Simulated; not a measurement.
**SiHF+ (quartet): correlated methods under varied settings**

What do other methods and options give for SiHF+ (quartet) at this geometry, and how long do they take?

The runs use an electronic-structure code, Gaussian basis; the settings change from run to run.

37 further runs of the same task are left out: 14 for a known fault of the program, 12 that didn't finish, 11 set aside as unsound or not needed.

**1. The geometry**

The geometry is a PBE0/def2-TZVP stationary point (not a proven minimum) of the parent state, kept for this charge and spin.

3 atoms, charge 1, spin multiplicity 4.

Atoms are counted from 1 here; the program's logs count them from 0.

Bond lengths: Si1–F2 1.606 Å, Si1–H3 1.493 Å. Angles: F2–Si1–H3 114.0°.

**2. BCCD(T) on ROHF/def2-SVPD**

in.yaml

```yaml
crystal:
  periodic: [false, false, false]
  atoms:
    - {symbol: Si, position_ang: [0.000000, -0.099697, 0.614355]}
    - {symbol: F, position_ang: [0.000000, 0.084478, -0.981128]}
    - {symbol: H, position_ang: [0.000000, 1.185681, 1.374490]}
basis:
  gaussian: {orbitals: def2-SVPD}
total_charge: 1
magnetization: {spin_polarized: false, initial_magnetization: 3}
correlation: {method: bccd_t, electrons: valence}
scf: {lower_state_search: off}
```

Run with:

```bash
$ dft run in.yaml --threads 1 --pin off --events-out ev --progress --plain --max-ram 2393MiB
```

Log, shortened:

```text
Functional definition: HF
  name "HF"
  cite "Fock, Z. Phys. 61, 126 (1930) doi:10.1007/BF01340294"
  parent pbe
[...]
530 factors; integrals over basis functions are off by at most 1.2e-3 eV
[...]
mean field -10564.85597052 eV, -388.2512958002 hartree, gradient 2.5e-6 eV, S^2 3.750000; 0 other end points of the search recorded, 0 dependent functions left out
6 core orbitals not correlated: weight in the atoms' cores, before any rotation towards them, 1.000 or more for the frozen orbitals, at most 0.000 for the correlated occupied ones
reference -10564.85597052 eV, -388.2512958002 hartree; 7, 4 occupied and 42, 45 virtual orbitals, 530 factors
second order -6.44287655 eV of doubles, -0.01625311 eV of singles
cycle   1  -6.34244043 eV  change    1.2e-1 eV  update   9.6e-2
[...]
cycle  16  -6.66886523 eV  change   -6.2e-6 eV  update   1.0e-5
perturbative correction -0.24993807 eV, -0.0091850545 hartree
Total energy: -10571.77477382 eV, -388.5055571317 hartree
Checks for a lower state left out: stability, starts, cluster_reference, orbital_swaps, neighbouring_geometries, increment
```

Run time: 1.8 s. Hardware: 1 thread of Arm Neoverse V2, shared host.

From the report: correlation -6.9188 eV; largest double amplitude 0.04.

**3. CCSD on UHF/def2-SVP**

in.yaml

```yaml
crystal:
  periodic: [false, false, false]
  atoms:
    - {symbol: Si, position_ang: [0.000000, -0.099697, 0.614355]}
    - {symbol: F, position_ang: [0.000000, 0.084478, -0.981128]}
    - {symbol: H, position_ang: [0.000000, 1.185681, 1.374490]}
basis:
  gaussian: {orbitals: def2-SVP}
total_charge: 1
magnetization: {spin_polarized: true, initial_magnetization: 3}
correlation: {method: ccsd, electrons: outside_noble_gas, diis_vectors: 4}
```

Same command.

Log, shortened:

```text
Functional definition: HF
  name "HF"
  cite "Fock, Z. Phys. 61, 126 (1930) doi:10.1007/BF01340294"
  parent pbe
[...]
347 factors; integrals over basis functions are off by at most 9.8e-4 eV
[...]
mean field -10564.54088588 eV, -388.2397166531 hartree, gradient 2.6e-6 eV, S^2 3.754900; 9 other end points of the search recorded, 0 dependent functions left out
determinant -10564.54088588 eV, -388.2397166531 hartree, with singles and doubles -10570.96758267 eV, -388.4758934038 hartree
determinant -10564.23720327 eV, -388.2285565229 hartree, with singles and doubles -10570.18637961 eV, -388.4471847208 hartree
determinant -10564.19551223 eV, -388.2270244056 hartree, with singles and doubles -10569.93142789 eV, -388.4378154180 hartree
determinant -10564.07763558 eV, -388.2226925186 hartree, with singles and doubles -10570.90845117 eV, -388.4737203614 hartree
determinant -10564.54088588 eV, -388.2397166531 hartree, with singles and doubles -10570.98934707 eV, -388.4766932308 hartree
determinant -10564.07763558 eV, -388.2226925186 hartree, with singles and doubles -10570.97643874 eV, -388.4762188585 hartree
6 core orbitals not correlated: weight in the atoms' cores, before any rotation towards them, 1.000 or more for the frozen orbitals, at most 0.000 for the correlated occupied ones
reference -10564.54088588 eV, -388.2397166531 hartree; 7, 4 occupied and 24, 27 virtual orbitals, 347 factors
second order -6.18584824 eV of doubles, -0.00000000 eV of singles
cycle   1  -6.44846018 eV  change    1.0e-6 eV  update   2.0e-6
Total energy: -10570.98934606 eV, -388.4766931939 hartree
```

Wall time 2.4 s (1 thread of Arm Neoverse V2, shared host).

From the report: ⟨S²⟩ of the determinant 3.755 (pure quartet: 3.75); correlation -6.4485 eV; T1 0.046; largest double amplitude 0.05.

**4. CCSD(T) on ROHF/cc-pVDZ**

in.yaml

```yaml
crystal:
  periodic: [false, false, false]
  atoms:
    - {symbol: Si, position_ang: [0.000000, -0.099697, 0.614355]}
    - {symbol: F, position_ang: [0.000000, 0.084478, -0.981128]}
    - {symbol: H, position_ang: [0.000000, 1.185681, 1.374490]}
basis:
  gaussian: {orbitals: cc-pVDZ}
total_charge: 1
magnetization: {spin_polarized: false, initial_magnetization: 3}
correlation: {method: ccsd_t, electrons: outside_noble_gas, diis_vectors: 2}
```

The command is unchanged.

Log, shortened:

```text
Functional definition: HF
  name "HF"
  cite "Fock, Z. Phys. 61, 126 (1930) doi:10.1007/BF01340294"
  parent pbe
[...]
357 factors; integrals over basis functions are off by at most 1.0e-3 eV
[...]
mean field -10569.30129127 eV, -388.4146583246 hartree, gradient 5.4e-6 eV, S^2 3.750000; 14 other end points of the search recorded, 0 dependent functions left out
[...]
determinant -10569.30129127 eV, -388.4146583246 hartree, with singles and doubles -10575.82986095 eV, -388.6545788348 hartree
determinant -10568.96187121 eV, -388.4021848673 hartree, with singles and doubles -10575.07728757 eV, -388.6269222735 hartree
determinant -10568.93051099 eV, -388.4010324003 hartree, with singles and doubles -10574.87668153 eV, -388.6195501375 hartree
determinant -10568.48188029 eV, -388.3845455264 hartree, with singles and doubles -10575.79809545 eV, -388.6534114743 hartree
determinant -10565.56874552 eV, -388.2774897982 hartree, with singles and doubles -10571.91383763 eV, -388.5106676324 hartree
determinant -10565.30478298 eV, -388.2677893537 hartree, with singles and doubles -10571.54367991 eV, -388.4970645869 hartree
determinant -10569.30129127 eV, -388.4146583246 hartree, with singles and doubles -10575.85706861 eV, -388.6555786981 hartree
determinant -10568.48188029 eV, -388.3845455264 hartree, with singles and doubles -10575.84550595 eV, -388.6551537781 hartree
6 core orbitals not correlated: weight in the atoms' cores, before any rotation towards them, 1.000 or more for the frozen orbitals, at most 0.000 for the correlated occupied ones
reference -10569.30129127 eV, -388.4146583246 hartree; 7, 4 occupied and 24, 27 virtual orbitals, 357 factors
second order -6.25213639 eV of doubles, -0.02071370 eV of singles
cycle   1  -6.55577658 eV  change    7.5e-7 eV  update   3.0e-6
perturbative correction -0.18582469 eV, -0.0068289314 hartree
Total energy: -10576.04289255 eV, -388.6624076018 hartree
```

Wall time 3.4 s (1 thread of Arm Neoverse V2, shared host).

From the report: correlation -6.7416 eV; T1 0.053; largest double amplitude 0.04.

**5. BCCD(T) on UHF/def2-mTZVP**

in.yaml

```yaml
crystal:
  periodic: [false, false, false]
  atoms:
    - {symbol: Si, position_ang: [0.000000, -0.099697, 0.614355]}
    - {symbol: F, position_ang: [0.000000, 0.084478, -0.981128]}
    - {symbol: H, position_ang: [0.000000, 1.185681, 1.374490]}
basis:
  gaussian: {orbitals: def2-mTZVP}
total_charge: 1
magnetization: {spin_polarized: true, initial_magnetization: 3}
correlation: {method: bccd_t, electrons: valence}
accuracy: high
```

Same command.

Log, shortened:

```text
Functional definition: HF
  name "HF"
  cite "Fock, Z. Phys. 61, 126 (1930) doi:10.1007/BF01340294"
  parent pbe
[...]
741 factors; integrals over basis functions are off by at most 4.0e-9 eV
[...]
mean field -10570.52738782 eV, -388.4597165417 hartree, gradient 2.4e-8 eV, S^2 3.755764; 14 other end points of the search recorded, 0 dependent functions left out
determinant -10570.52738782 eV, -388.4597165417 hartree, with singles and doubles -10577.01796359 eV, -388.6982408016 hartree
determinant -10570.46033991 eV, -388.4572525763 hartree, with singles and doubles -10576.19494691 eV, -388.6679954964 hartree
determinant -10570.42815197 eV, -388.4560696913 hartree, with singles and doubles -10575.99176343 eV, -388.6605286415 hartree
determinant -10570.20409354 eV, -388.4478356961 hartree, with singles and doubles -10576.99084722 eV, -388.6972442935 hartree
[...]
determinant -10566.87100135 eV, -388.3253468170 hartree, with singles and doubles -10572.72271421 eV, -388.5403932984 hartree
determinant -10570.52738782 eV, -388.4597165417 hartree, with singles and doubles -10577.03552481 eV, -388.6988861647 hartree
determinant -10570.20409354 eV, -388.4478356961 hartree, with singles and doubles -10577.03369448 eV, -388.6988189011 hartree
6 core orbitals not correlated: weight in the atoms' cores, before any rotation towards them, 1.000 or more for the frozen orbitals, at most 0.000 for the correlated occupied ones
reference -10570.52738782 eV, -388.4597165417 hartree; 7, 4 occupied and 31, 34 virtual orbitals, 741 factors
second order -6.36615963 eV of doubles, -0.00000000 eV of singles
cycle   1  -6.45460603 eV  change    5.4e-2 eV  update   3.1e-2
[...]
cycle  28  -6.46738806 eV  change   9.3e-10 eV  update   1.0e-9
perturbative correction -0.26404912 eV, -0.0097036262 hartree
Total energy: -10577.25882501 eV, -388.7070922955 hartree
```

Run time: 8.5 s. Hardware: 1 thread of Arm Neoverse V2, shared host.

From the report: ⟨S²⟩ of the determinant 3.756 (pure quartet: 3.75); correlation -6.7314 eV; largest double amplitude 0.06.

**6. CCSDT on UHF/cc-pVDZ**

in.yaml: that of step 5 with these lines changed.

```diff
@@ -7,6 +7,6 @@
 basis:
-  gaussian: {orbitals: def2-mTZVP}
+  gaussian: {orbitals: cc-pVDZ}
 total_charge: 1
 magnetization: {spin_polarized: true, initial_magnetization: 3}
-correlation: {method: bccd_t, electrons: valence}
-accuracy: high
+hamiltonian: {pseudopotentials: {relativity: scalar}}
+correlation: {method: ccsdt, electrons: outside_noble_gas}
```

The command is unchanged.

Log, shortened:

```text
Functional definition: HF
  name "HF"
  cite "Fock, Z. Phys. 61, 126 (1930) doi:10.1007/BF01340294"
  parent pbe
[...]
654 factors; integrals over basis functions are off by at most 1.6e-7 eV
[...]
mean field -10586.30090626 eV, -389.0393826525 hartree, gradient 1.7e-6 eV, S^2 3.756746; 13 other end points of the search recorded, 0 dependent functions left out
determinant -10586.30090626 eV, -389.0393826525 hartree, with singles and doubles -10592.80038374 eV, -389.2782340446 hartree
determinant -10586.09400755 eV, -389.0317792652 hartree, with singles and doubles -10592.11060480 eV, -389.2528851358 hartree
determinant -10586.05631783 eV, -389.0303941937 hartree, with singles and doubles -10591.85792107 eV, -389.2435991801 hartree
determinant -10585.92958490 eV, -389.0257368443 hartree, with singles and doubles -10592.76855161 eV, -389.2770642351 hartree
determinant -10585.04038796 eV, -388.9930594595 hartree, with singles and doubles -10591.99855118 eV, -389.2487672414 hartree
determinant -10582.44718341 eV, -388.8977609500 hartree, with singles and doubles -10588.53498628 eV, -389.1214835790 hartree
determinant -10586.30090626 eV, -389.0393826525 hartree, with singles and doubles -10592.82383891 eV, -389.2790960061 hartree
determinant -10585.92958490 eV, -389.0257368443 hartree, with singles and doubles -10592.82397372 eV, -389.2791009603 hartree
6 core orbitals not correlated: weight in the atoms' cores, before any rotation towards them, 1.000 or more for the frozen orbitals, at most 0.000 for the correlated occupied ones
reference -10586.30090626 eV, -389.0393826525 hartree; 7, 4 occupied and 24, 27 virtual orbitals, 654 factors
second order -6.25476558 eV of doubles, -0.00000000 eV of singles
cycle   1  -6.17316025 eV  change    8.2e-2 eV  update   9.9e-2
[...]
cycle  29  -6.73912787 eV  change    1.4e-7 eV  update   2.6e-7
Total energy: -10593.04003413 eV, -389.2870410337 hartree
Relativity: scalar
```

It took 10 s on 1 thread of Arm Neoverse V2, shared host.

From the report: ⟨S²⟩ of the determinant 3.757 (pure quartet: 3.75); correlation -6.7391 eV; T1 0.055; largest double amplitude 0.08.

**7. HF/cc-pVDZ**

in.yaml: that of step 6 with these lines changed.

```diff
@@ -9,4 +9,4 @@
 total_charge: 1
-magnetization: {spin_polarized: true, initial_magnetization: 3}
-hamiltonian: {pseudopotentials: {relativity: scalar}}
-correlation: {method: ccsdt, electrons: outside_noble_gas}
+magnetization: {spin_polarized: false, initial_magnetization: 3}
+hamiltonian: {xc: hf}
+output: {orbitals: {seedname: orbitals}}
```

The command is unchanged.

Log:

```text
Functional definition: HF
  name "HF"
  cite "Fock, Z. Phys. 61, 126 (1930) doi:10.1007/BF01340294"
  parent pbe
  exchange = exact_x
  correlation = 0
357 factors; integrals over basis functions are off by at most 1.0e-3 eV
mean field evaluation 1: about -10561.3578 eV, gradient 5.8e1 eV
mean field evaluation 2: about -10561.4299 eV, gradient 5.8e1 eV
mean field evaluation 4: about -10567.9393 eV, gradient 2.2e1 eV
mean field evaluation 8: about -10569.2956 eV, gradient 9.9e-1 eV
mean field evaluation 16: about -10544.5526 eV, gradient 8.7e1 eV
mean field evaluation 32: about -10567.7359 eV, gradient 1.5e1 eV
mean field evaluation 64: about -10568.9602 eV, gradient 2.9e-1 eV
mean field evaluation 96: about -10568.8691 eV, gradient 2.2e0 eV
mean field evaluation 128: about -10563.1316 eV, gradient 7.0e0 eV
mean field -10569.30129127 eV, -388.4146583246 hartree, gradient 2.1e-5 eV, S^2 3.750000; 2 other end points of the search recorded, 0 dependent functions left out
reference -10569.30129127 eV, -388.4146583246 hartree; 13, 10 occupied and 24, 27 virtual orbitals, 357 factors
Total energy: -10569.30129127 eV, -388.4146583246 hartree
```

Run time: 0.45 s. Hardware: 1 thread of Arm Neoverse V2, shared host.

**8. CCSD(T) on ROHF/def2-SVP**

in.yaml: that of step 7 with these lines changed.

```diff
@@ -7,6 +7,6 @@
 basis:
-  gaussian: {orbitals: cc-pVDZ}
+  gaussian: {orbitals: def2-SVP}
 total_charge: 1
 magnetization: {spin_polarized: false, initial_magnetization: 3}
-hamiltonian: {xc: hf}
-output: {orbitals: {seedname: orbitals}}
+correlation: {method: ccsd_t, electrons: all}
+output: {forces: true}
```

Same command.

Log, shortened:

```text
Functional definition: HF
  name "HF"
  cite "Fock, Z. Phys. 61, 126 (1930) doi:10.1007/BF01340294"
  parent pbe
[...]
347 factors; integrals over basis functions are off by at most 9.8e-4 eV
[...]
mean field -10564.50122724 eV, -388.2382592249 hartree, gradient 2.5e-6 eV, S^2 3.750000; 14 other end points of the search recorded, 0 dependent functions left out
[...]
determinant -10564.50122724 eV, -388.2382592249 hartree, with singles and doubles -10571.22828024 eV, -388.4854738628 hartree
determinant -10564.07913876 eV, -388.2227477593 hartree, with singles and doubles -10570.39659104 eV, -388.4549098487 hartree
determinant -10564.04424416 eV, -388.2214654066 hartree, with singles and doubles -10570.19708817 eV, -388.4475782533 hartree
determinant -10563.61841450 eV, -388.2058164553 hartree, with singles and doubles -10571.17132879 eV, -388.4833809358 hartree
[...]
determinant -10564.50122724 eV, -388.2382592249 hartree, with singles and doubles -10571.25361238 eV, -388.4864048018 hartree
determinant -10563.61841450 eV, -388.2058164553 hartree, with singles and doubles -10571.23133077 eV, -388.4855859677 hartree
reference -10564.50122724 eV, -388.2382592249 hartree; 13, 10 occupied and 24, 27 virtual orbitals, 347 factors
second order -6.46085713 eV of doubles, -0.01905645 eV of singles
cycle   1  -6.75238377 eV  change    1.4e-6 eV  update   2.8e-6
cycle   2  -6.75238071 eV  change    3.1e-6 eV  update   1.5e-6
perturbative correction -0.17665780 eV, -0.0064920546 hartree
[...]
Total energy: -10571.43026575 eV, -388.4928966936 hartree
Atom 0 at     0.000000    -0.099697     0.614355 Å, force    -0.000000    -4.940811    -0.318883 eV/Å
Atom 1 at     0.000000     0.084478    -0.981128 Å, force    -0.000000     0.972868    -0.957224 eV/Å
Atom 2 at     0.000000     1.185681     1.374490 Å, force     0.000000     3.967943     1.276108 eV/Å
Dipole moment:     0.000000     0.255239     0.882542 e Å
```

Wall time 11 s (1 thread of Arm Neoverse V2, shared host).

From the report: correlation -6.9290 eV; T1 0.035; largest double amplitude 0.04.

**9. HF/def2-mTZVP**

in.yaml

```yaml
crystal:
  periodic: [false, false, false]
  atoms:
    - {symbol: Si, position_ang: [0.000000, -0.099697, 0.614355]}
    - {symbol: F, position_ang: [0.000000, 0.084478, -0.981128]}
    - {symbol: H, position_ang: [0.000000, 1.185681, 1.374490]}
basis:
  gaussian: {orbitals: def2-mTZVP}
total_charge: 1
magnetization: {spin_polarized: true, initial_magnetization: 3}
hamiltonian: {xc: hf}
output: {orbitals: {seedname: orbitals}}
```

Launched as before.

Log:

```text
Functional definition: HF
  name "HF"
  cite "Fock, Z. Phys. 61, 126 (1930) doi:10.1007/BF01340294"
  parent pbe
  exchange = exact_x
  correlation = 0
366 factors; integrals over basis functions are off by at most 1.2e-3 eV
mean field evaluation 1: about -10563.0383 eV, gradient 4.6e1 eV
mean field evaluation 2: about -10563.0413 eV, gradient 4.6e1 eV
mean field evaluation 4: about -10570.2406 eV, gradient 4.1e0 eV
mean field evaluation 8: about -10570.5186 eV, gradient 3.9e-1 eV
mean field evaluation 16: about -10570.5273 eV, gradient 2.6e-5 eV
mean field evaluation 32: about -10570.4602 eV, gradient 6.6e-2 eV
mean field evaluation 64: about -10570.4280 eV, gradient 5.0e-2 eV
mean field evaluation 96: about -10570.4281 eV, gradient 9.4e-6 eV
mean field evaluation 128: about -10570.5155 eV, gradient 1.1e0 eV
mean field -10570.52731575 eV, -388.4597138932 hartree, gradient 2.6e-5 eV, S^2 3.755764; 4 other end points of the search recorded, 0 dependent functions left out
reference -10570.52731575 eV, -388.4597138932 hartree; 13, 10 occupied and 31, 34 virtual orbitals, 366 factors
Total energy: -10570.52731575 eV, -388.4597138932 hartree
```

It took 0.69 s on 1 thread of Arm Neoverse V2, shared host.

From the report: ⟨S²⟩ of the determinant 3.756 (pure quartet: 3.75).

**10. CASSCF(7,6)/6-31G**

in.yaml

```yaml
crystal:
  periodic: [false, false, false]
  atoms:
    - {symbol: Si, position_ang: [0.000000, -0.099697, 0.614355]}
    - {symbol: F, position_ang: [0.000000, 0.084478, -0.981128]}
    - {symbol: H, position_ang: [0.000000, 1.185681, 1.374490]}
basis:
  gaussian: {orbitals: 6-31G}
total_charge: 1
magnetization: {spin_polarized: false, initial_magnetization: 3}
correlation: {active_space: {window: {electrons: 7, orbitals: 6}, states: [{multiplicity: 4, weights: [1, 0.5, 1]}], root: 0}}
```

Launched as before.

Log, shortened:

```text
Functional definition: HF
  name "HF"
  cite "Fock, Z. Phys. 61, 126 (1930) doi:10.1007/BF01340294"
  parent pbe
[...]
452 factors; integrals over basis functions are off by at most 4.5e-8 eV
[...]
mean field -10567.27865888 eV, -388.3403279551 hartree, gradient 8.3e-6 eV, S^2 3.750000; 17 other end points of the search recorded, 0 dependent functions left out
reference -10567.27865888 eV, -388.3403279551 hartree; 13, 10 occupied and 11, 14 virtual orbitals, 452 factors
state -10567.48493347 eV, -388.3479084064 hartree
state -10567.26726109 eV, -388.3399090939 hartree
state -10566.34103590 eV, -388.3058709461 hartree
the orbitals are reached from a further start. From the first start the search ends at -10565.95598294 eV, -388.2917205108 hartree
Total energy: -10567.48493347 eV, -388.3479084064 hartree
```

Run time: 2.6 s. Hardware: 1 thread of Arm Neoverse V2, shared host.

From the report: 90 determinants; active occupations (of the averaged states) 1.79, 1.60, 1.60, 1.00, 1.00, 0.01.

**11. The runs in one table**

Where basis and cores are those of an earlier UCCSDT(Q)/cc-pVDZ run (-10576.0997 eV), and the state is the same kind, the miss against it is given.

| level | correlated | functions | energy (eV) | from UCCSDT(Q) (meV) | time |
| --- | --- | --- | --- | --- | --- |
| BCCD(T) on ROHF/def2-SVPD | valence | 55 | -10571.7748 |  | 1.8 s |
| CCSD on UHF/def2-SVP | outside noble gas | 37 | -10570.9893 |  | 2.4 s |
| CCSD(T) on ROHF/cc-pVDZ | outside noble gas | 37 | -10576.0429 | 56.8 | 3.4 s |
| BCCD(T) on UHF/def2-mTZVP | valence | 44 | -10577.2588 |  | 8.5 s |
| CCSDT on UHF/cc-pVDZ (relativity set) | outside noble gas | 37 | -10593.0400 |  | 10 s |
| HF/cc-pVDZ |  | 37 | -10569.3013 | 6798.4 | 0.45 s |
| CCSD(T) on ROHF/def2-SVP | all | 37 | -10571.4303 |  | 11 s |
| HF/def2-mTZVP |  | 44 | -10570.5273 |  | 0.69 s |
| CASSCF(7,6)/6-31G (lowest root of an average) |  | 24 | -10567.4849 |  | 2.6 s |

**12. Outcome**

| quantity | value |
| --- | --- |
| runs | 9 |
| quickest | HF/cc-pVDZ, 0.45 s |
| slowest | CCSD(T) on ROHF/def2-SVP, 11 s |

**Reading.** Total energies in different bases, with other cores or another treatment of relativity can't be set against each other. CCSD(T) on ROHF/def2-SVP took 25 times as long as HF/cc-pVDZ; the jobs differ in more than the method. Hartree-Fock, CASSCF and CASCI lack dynamic correlation by design.
